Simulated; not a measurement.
Fe$_{3}$Pt (Cu3Au type, Pm-3m), plane-wave PAW PBEsol, all energies at zero smearing, with the estimated change up to a 700 eV cutoff added, with one set of potentials and settings (totals compare only within such a set). Cell of 4 atoms (3 Fe, 1 Pt): -25730.518 eV.

| element | reference phase | E (eV/atom) |
|---|---|---|
| Fe | Im-3m, 1 atoms in the cell, spin-polarised | -4448.8520 |
| Pt | Fm-3m, 1 atoms in the cell | -12383.8180 |

Formation energy per atom, worked out: (-25730.518 − 3×(-4448.8520) − 1×(-12383.8180))/4 = -0.036 eV/atom (-3 kJ per mol of atoms), at 0 K, without zero-point energy or fitted corrections.

Measured, for comparison: ΔH_f (eV/atom) -0.10 [room temperature; 298 K; as given in Amanda Wang, Ryan Kingsbury, Matthew McDermott et al., Scientific Reports (2021), doi:10.1038/s41598-021-94550-5] against -0.04. The calculation is for a static lattice.

The workflow started from a Materials Project entry (that database holds measured and hypothetical structures alike); the Crystallography Open Database files this formula in space group No. 221, but the cells were not matched. Whether it is the stable phase at ambient conditions was not checked. The cell was relaxed with PBEsol under the symmetry of its start; whether a distortion lowers the energy is not shown. Magnetic state: ferromagnetic, chosen from 4 collinear starts compared on coarse meshes (ties went to the first, and starts can fall back to one state), not a proven ground state. The references are the lowest solids computed at this level, not always the standard phases. Spin–orbit coupling is left out wherever it is not named.

Potentials: the later of the program's two PAW sets.
